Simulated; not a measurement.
**BeSiH (doublet): PBE, BLYP, r2SCAN, B97M-V, PBE0, B3LYP, wB97M-V, B2PLYP over vertical spin and charge gaps, def2-QZVPP**

Aim: run BeSiH (doublet) with these functionals over vertical spin and charge gaps, and hold them against the top wave-function level at the same points.

Method: def2-QZVPP, all electrons in the functionals, frozen cores in the correlation of double hybrids and RPA; program: unnamed code, Gaussian basis.

To be run: PBE, BLYP, r2SCAN, B97M-V, PBE0, B3LYP, wB97M-V, B2PLYP, at charge 0, doublet; charge 0, quartet; charge 1, singlet; charge 1, triplet.

2 further runs of the same task are left out: 2 set aside as unsound or not needed.

## Step 1: The system

The geometry is a PBE0/def2-TZVP stationary point (not a proven minimum).

3 atoms, charge 0, spin multiplicity 2.

Atoms are counted from 1 here; the program's logs count them from 0.

Bond lengths: Si1–Be2 2.070 Å, Si1–H3 1.636 Å, Be2–H3 1.659 Å. Angles: Be2–Si1–H3 51.6°, Si1–Be2–H3 50.6°, Si1–H3–Be2 77.8°.

Geometry (Å):

| atom | x (Å) | y (Å) | z (Å) |
| --- | --- | --- | --- |
| Si1 | 0.0000 | -0.0051 | 0.5175 |
| Be2 | 0.0000 | -0.1204 | -1.5493 |
| H3 | 0.0000 | 1.2179 | -0.5688 |

No dispersion term is added; B97M-V, wB97M-V hold VV10 nonlocal correlation. B3LYP takes the VWN-RPA correlation.

The geometry shown and the zero of energy belong to the point charge 0, doublet. The yardstick, UCCSD(T), and other wave-function levels (R restricted, U unrestricted, valence and pair active spaces) come from earlier runs.

## Step 2: PBE, charge 0, doublet

in.yaml reads:

```yaml
crystal:
  periodic: [false, false, false]
  atoms:
    - {symbol: Si, position_ang: [0.000000, -0.005066, 0.517543]}
    - {symbol: Be, position_ang: [0.000000, -0.120419, -1.549250]}
    - {symbol: H, position_ang: [0.000000, 1.217853, -0.568810]}
basis:
  gaussian: {orbitals: "def2-QZVPP.json"}
magnetization: {spin_polarized: true, initial_magnetization: 1}
hamiltonian: {xc: {name: PBE}}
output: {orbitals: {seedname: orbitals}}
```

Launch:

```bash
dft run in.yaml --threads 1 --pin off --events-out ev --progress --plain --max-ram 2393MiB
```

Output, cut to the lines that bear on the results:

```text
Functional definition: PBE
  name "PBE"
  cite "Perdew, Burke & Ernzerhof, Phys. Rev. Lett. 77, 3865 (1996) doi:10.1103/PhysRevLett.77.3865"
  parent pbe
[...]
583 factors; their error is unknown
[...]
mean field -8287.07739643 eV, -304.5444771360 hartree, gradient 1.9e-5 eV, S^2 0.879964; 10 other end points of the search recorded, 0 dependent functions left out
reference -8287.07743361 eV, -304.5444785024 hartree; 10, 9 occupied and 126, 127 virtual orbitals, 583 factors
Total energy: -8287.07743361 eV, -304.5444785024 hartree
```

It took 15 s on 1 thread of Arm Neoverse V2, shared host.

From the report: ⟨S²⟩ of the determinant 0.880 (pure doublet: 0.75).

## Step 3: PBE, charge 0, quartet

Changes to in.yaml since step 2:

```diff
@@ -8,3 +8,3 @@
   gaussian: {orbitals: "def2-QZVPP.json"}
-magnetization: {spin_polarized: true, initial_magnetization: 1}
+magnetization: {spin_polarized: true, initial_magnetization: 3}
 hamiltonian: {xc: {name: PBE}}
```

The command is unchanged.

Output, cut to the lines that bear on the results:

```text
Functional definition: PBE
  name "PBE"
  cite "Perdew, Burke & Ernzerhof, Phys. Rev. Lett. 77, 3865 (1996) doi:10.1103/PhysRevLett.77.3865"
  parent pbe
[...]
583 factors; their error is unknown
[...]
mean field -8286.26147495 eV, -304.5144925747 hartree, gradient 4.4e-5 eV, S^2 3.759835; 0 other end points of the search recorded, 0 dependent functions left out
reference -8286.26151513 eV, -304.5144940514 hartree; 11, 8 occupied and 125, 128 virtual orbitals, 583 factors
Total energy: -8286.26151513 eV, -304.5144940514 hartree
```

Run time: 2.4 s. Hardware: 1 thread of Arm Neoverse V2, shared host.

From the report: ⟨S²⟩ of the determinant 3.760 (pure quartet: 3.75).

From charge 0, doublet: +0.816 eV.

## Step 4: PBE, charge 1, singlet

Changes to in.yaml since step 3:

```diff
@@ -8,3 +8,4 @@
   gaussian: {orbitals: "def2-QZVPP.json"}
-magnetization: {spin_polarized: true, initial_magnetization: 3}
+total_charge: 1
+magnetization: {spin_polarized: true, initial_magnetization: 0}
 hamiltonian: {xc: {name: PBE}}
```

The command is unchanged.

Output, cut to the lines that bear on the results:

```text
Functional definition: PBE
  name "PBE"
  cite "Perdew, Burke & Ernzerhof, Phys. Rev. Lett. 77, 3865 (1996) doi:10.1103/PhysRevLett.77.3865"
  parent pbe
[...]
583 factors; their error is unknown
[...]
mean field -8279.23648440 eV, -304.2563289336 hartree, gradient 3.1e-5 eV, S^2 0.341047; 8 other end points of the search recorded, 0 dependent functions left out
reference -8279.23652693 eV, -304.2563304965 hartree; 9, 9 occupied and 127, 127 virtual orbitals, 583 factors
Total energy: -8279.23652693 eV, -304.2563304965 hartree
```

It took 9.5 s on 1 thread of Arm Neoverse V2, shared host.

From the report: ⟨S²⟩ of the determinant 0.341 (pure singlet: 0.00).

From charge 0, doublet: +7.841 eV.

## Step 5: PBE, charge 1, triplet

Changes to in.yaml since step 4:

```diff
@@ -9,3 +9,3 @@
 total_charge: 1
-magnetization: {spin_polarized: true, initial_magnetization: 0}
+magnetization: {spin_polarized: true, initial_magnetization: 2}
 hamiltonian: {xc: {name: PBE}}
```

The command is unchanged.

Output, cut to the lines that bear on the results:

```text
Functional definition: PBE
  name "PBE"
  cite "Perdew, Burke & Ernzerhof, Phys. Rev. Lett. 77, 3865 (1996) doi:10.1103/PhysRevLett.77.3865"
  parent pbe
[...]
583 factors; their error is unknown
[...]
mean field -8278.80474777 eV, -304.2404629052 hartree, gradient 2.8e-5 eV, S^2 2.006861; 3 other end points of the search recorded, 0 dependent functions left out
reference -8278.80479621 eV, -304.2404646854 hartree; 10, 8 occupied and 126, 128 virtual orbitals, 583 factors
Total energy: -8278.80479621 eV, -304.2404646854 hartree
```

Run time: 4.5 s. Hardware: 1 thread of Arm Neoverse V2, shared host.

From the report: ⟨S²⟩ of the determinant 2.007 (pure triplet: 2.00).

From charge 0, doublet: +8.273 eV.

## Step 6: BLYP, charge 0, doublet

Changes to in.yaml since step 5:

```diff
@@ -8,5 +8,3 @@
   gaussian: {orbitals: "def2-QZVPP.json"}
-total_charge: 1
-magnetization: {spin_polarized: true, initial_magnetization: 2}
-hamiltonian: {xc: {name: PBE}}
-output: {orbitals: {seedname: orbitals}}
+magnetization: {spin_polarized: true, initial_magnetization: 1}
+hamiltonian: {xc: {name: BLYP}}
```

The command is unchanged.

Output, cut to the lines that bear on the results:

```text
Functional definition: BLYP
  name "BLYP"
  cite "Becke, Phys. Rev. A 38, 3098 (1988) doi:10.1103/PhysRevA.38.3098"
  cite "Lee, Yang & Parr, Phys. Rev. B 37, 785 (1988) doi:10.1103/PhysRevB.37.785"
[...]
583 factors; their error is unknown
[...]
mean field -8291.86433828 eV, -304.7203940044 hartree, gradient 5.9e-6 eV, S^2 0.785465; 15 other end points of the search recorded, 0 dependent functions left out
reference -8291.86459297 eV, -304.7204033639 hartree; 10, 9 occupied and 126, 127 virtual orbitals, 583 factors
Total energy: -8291.86459297 eV, -304.7204033639 hartree
```

Run time: 24 s. Hardware: 1 thread of Arm Neoverse V2, shared host.

From the report: ⟨S²⟩ of the determinant 0.785 (pure doublet: 0.75).

## Step 7: BLYP, charge 0, quartet

Changes to in.yaml since step 6:

```diff
@@ -8,3 +8,3 @@
   gaussian: {orbitals: "def2-QZVPP.json"}
-magnetization: {spin_polarized: true, initial_magnetization: 1}
+magnetization: {spin_polarized: true, initial_magnetization: 3}
 hamiltonian: {xc: {name: BLYP}}
```

Launched as before.

Output, cut to the lines that bear on the results:

```text
Functional definition: BLYP
  name "BLYP"
  cite "Becke, Phys. Rev. A 38, 3098 (1988) doi:10.1103/PhysRevA.38.3098"
  cite "Lee, Yang & Parr, Phys. Rev. B 37, 785 (1988) doi:10.1103/PhysRevB.37.785"
[...]
583 factors; their error is unknown
[...]
mean field -8290.91960540 eV, -304.6856757111 hartree, gradient 4.4e-5 eV, S^2 3.756269; 0 other end points of the search recorded, 0 dependent functions left out
reference -8290.91986086 eV, -304.6856850993 hartree; 11, 8 occupied and 125, 128 virtual orbitals, 583 factors
Total energy: -8290.91986086 eV, -304.6856850993 hartree
```

Run time: 3.2 s. Hardware: 1 thread of Arm Neoverse V2, shared host.

From the report: ⟨S²⟩ of the determinant 3.756 (pure quartet: 3.75).

From charge 0, doublet: +0.945 eV.

## Step 8: BLYP, charge 1, singlet

Changes to in.yaml since step 7:

```diff
@@ -8,3 +8,4 @@
   gaussian: {orbitals: "def2-QZVPP.json"}
-magnetization: {spin_polarized: true, initial_magnetization: 3}
+total_charge: 1
+magnetization: {spin_polarized: true, initial_magnetization: 0}
 hamiltonian: {xc: {name: BLYP}}
```

The command is unchanged.

Output, cut to the lines that bear on the results:

```text
Functional definition: BLYP
  name "BLYP"
  cite "Becke, Phys. Rev. A 38, 3098 (1988) doi:10.1103/PhysRevA.38.3098"
  cite "Lee, Yang & Parr, Phys. Rev. B 37, 785 (1988) doi:10.1103/PhysRevB.37.785"
[...]
583 factors; their error is unknown
[...]
mean field -8284.27055540 eV, -304.4413276308 hartree, gradient 1.3e-5 eV, S^2 0.133621; 9 other end points of the search recorded, 0 dependent functions left out
reference -8284.27083583 eV, -304.4413379364 hartree; 9, 9 occupied and 127, 127 virtual orbitals, 583 factors
Total energy: -8284.27083583 eV, -304.4413379364 hartree
```

Wall time 13 s (1 thread of Arm Neoverse V2, shared host).

From the report: ⟨S²⟩ of the determinant 0.134 (pure singlet: 0.00).

From charge 0, doublet: +7.594 eV.

## Step 9: BLYP, charge 1, triplet

Changes to in.yaml since step 8:

```diff
@@ -9,3 +9,3 @@
 total_charge: 1
-magnetization: {spin_polarized: true, initial_magnetization: 0}
+magnetization: {spin_polarized: true, initial_magnetization: 2}
 hamiltonian: {xc: {name: BLYP}}
```

Same command.

Output, cut to the lines that bear on the results:

```text
Functional definition: BLYP
  name "BLYP"
  cite "Becke, Phys. Rev. A 38, 3098 (1988) doi:10.1103/PhysRevA.38.3098"
  cite "Lee, Yang & Parr, Phys. Rev. B 37, 785 (1988) doi:10.1103/PhysRevB.37.785"
[...]
583 factors; their error is unknown
[...]
mean field -8283.67526852 eV, -304.4194512412 hartree, gradient 6.8e-6 eV, S^2 2.004526; 4 other end points of the search recorded, 0 dependent functions left out
reference -8283.67555360 eV, -304.4194617180 hartree; 10, 8 occupied and 126, 128 virtual orbitals, 583 factors
Total energy: -8283.67555360 eV, -304.4194617180 hartree
```

It took 6 s on 1 thread of Arm Neoverse V2, shared host.

From the report: ⟨S²⟩ of the determinant 2.005 (pure triplet: 2.00).

From charge 0, doublet: +8.189 eV.

## Step 10: r2SCAN, charge 0, doublet

Changes to in.yaml since step 9:

```diff
@@ -8,4 +8,3 @@
   gaussian: {orbitals: "def2-QZVPP.json"}
-total_charge: 1
-magnetization: {spin_polarized: true, initial_magnetization: 2}
-hamiltonian: {xc: {name: BLYP}}
+magnetization: {spin_polarized: true, initial_magnetization: 1}
+hamiltonian: {xc: {name: r2SCAN}}
```

The command is unchanged.

Output, cut to the lines that bear on the results:

```text
Functional definition: r2SCAN
  name "r2SCAN"
  cite "Furness, Kaplan, Ning, Perdew & Sun, J. Phys. Chem. Lett. 11, 8208 (2020) doi:10.1021/acs.jpclett.0c02405"
  cite "Furness, Kaplan, Ning, Perdew & Sun, J. Phys. Chem. Lett. 11, 9248 (2020) doi:10.1021/acs.jpclett.0c03077"
  parent r2scan
[...]
583 factors; their error is unknown
[...]
mean field -8290.88667049 eV, -304.6844653758 hartree, gradient 2.1e-5 eV, S^2 1.106370; 7 other end points of the search recorded, 0 dependent functions left out
reference -8290.88669016 eV, -304.6844660984 hartree; 10, 9 occupied and 126, 127 virtual orbitals, 583 factors
Total energy: -8290.88669016 eV, -304.6844660984 hartree
```

It took 20 s on 1 thread of Arm Neoverse V2, shared host; peak memory 0.26 GiB.

From the report: ⟨S²⟩ of the determinant 1.106 (pure doublet: 0.75).

## Step 11: r2SCAN, charge 0, quartet

Changes to in.yaml since step 10:

```diff
@@ -8,3 +8,3 @@
   gaussian: {orbitals: "def2-QZVPP.json"}
-magnetization: {spin_polarized: true, initial_magnetization: 1}
+magnetization: {spin_polarized: true, initial_magnetization: 3}
 hamiltonian: {xc: {name: r2SCAN}}
```

Same command.

Output, cut to the lines that bear on the results:

```text
Functional definition: r2SCAN
  name "r2SCAN"
  cite "Furness, Kaplan, Ning, Perdew & Sun, J. Phys. Chem. Lett. 11, 8208 (2020) doi:10.1021/acs.jpclett.0c02405"
  cite "Furness, Kaplan, Ning, Perdew & Sun, J. Phys. Chem. Lett. 11, 9248 (2020) doi:10.1021/acs.jpclett.0c03077"
  parent r2scan
[...]
583 factors; their error is unknown
[...]
mean field -8290.21847141 eV, -304.6599095124 hartree, gradient 3.6e-5 eV, S^2 3.772412; 0 other end points of the search recorded, 0 dependent functions left out
reference -8290.21849020 eV, -304.6599102031 hartree; 11, 8 occupied and 125, 128 virtual orbitals, 583 factors
Total energy: -8290.21849020 eV, -304.6599102031 hartree
```

Wall time 6 s (1 thread of Arm Neoverse V2, shared host).

From the report: ⟨S²⟩ of the determinant 3.772 (pure quartet: 3.75).

From charge 0, doublet: +0.668 eV.

## Step 12: r2SCAN, charge 1, singlet

Changes to in.yaml since step 11:

```diff
@@ -8,3 +8,4 @@
   gaussian: {orbitals: "def2-QZVPP.json"}
-magnetization: {spin_polarized: true, initial_magnetization: 3}
+total_charge: 1
+magnetization: {spin_polarized: true, initial_magnetization: 0}
 hamiltonian: {xc: {name: r2SCAN}}
```

Same command.

Output, cut to the lines that bear on the results:

```text
Functional definition: r2SCAN
  name "r2SCAN"
  cite "Furness, Kaplan, Ning, Perdew & Sun, J. Phys. Chem. Lett. 11, 8208 (2020) doi:10.1021/acs.jpclett.0c02405"
  cite "Furness, Kaplan, Ning, Perdew & Sun, J. Phys. Chem. Lett. 11, 9248 (2020) doi:10.1021/acs.jpclett.0c03077"
  parent r2scan
[...]
583 factors; their error is unknown
[...]
mean field -8283.01912225 eV, -304.3953383108 hartree, gradient 2.2e-5 eV, S^2 0.619662; 8 other end points of the search recorded, 0 dependent functions left out
reference -8283.01913923 eV, -304.3953389345 hartree; 9, 9 occupied and 127, 127 virtual orbitals, 583 factors
Total energy: -8283.01913923 eV, -304.3953389345 hartree
```

Run time: 26 s. Hardware: 1 thread of Arm Neoverse V2, shared host; peak memory 0.26 GiB.

From the report: ⟨S²⟩ of the determinant 0.620 (pure singlet: 0.00). The determinant is far from a pure spin state, so its energy mixes those of several spin states (harmless only where they are near-degenerate, as at dissociation).

From charge 0, doublet: +7.868 eV.

## Step 13: r2SCAN, charge 1, triplet

Changes to in.yaml since step 12:

```diff
@@ -9,3 +9,3 @@
 total_charge: 1
-magnetization: {spin_polarized: true, initial_magnetization: 0}
+magnetization: {spin_polarized: true, initial_magnetization: 2}
 hamiltonian: {xc: {name: r2SCAN}}
```

Launched as before.

Output, cut to the lines that bear on the results:

```text
Functional definition: r2SCAN
  name "r2SCAN"
  cite "Furness, Kaplan, Ning, Perdew & Sun, J. Phys. Chem. Lett. 11, 8208 (2020) doi:10.1021/acs.jpclett.0c02405"
  cite "Furness, Kaplan, Ning, Perdew & Sun, J. Phys. Chem. Lett. 11, 9248 (2020) doi:10.1021/acs.jpclett.0c03077"
  parent r2scan
[...]
583 factors; their error is unknown
[...]
mean field -8282.67802710 eV, -304.3828032951 hartree, gradient 4.9e-5 eV, S^2 2.016703; 5 other end points of the search recorded, 0 dependent functions left out
reference -8282.67804562 eV, -304.3828039759 hartree; 10, 8 occupied and 126, 128 virtual orbitals, 583 factors
Total energy: -8282.67804562 eV, -304.3828039759 hartree
```

Run time: 12 s. Hardware: 1 thread of Arm Neoverse V2, shared host.

From the report: ⟨S²⟩ of the determinant 2.017 (pure triplet: 2.00).

From charge 0, doublet: +8.209 eV.

(Continued in part 2 of 3.)
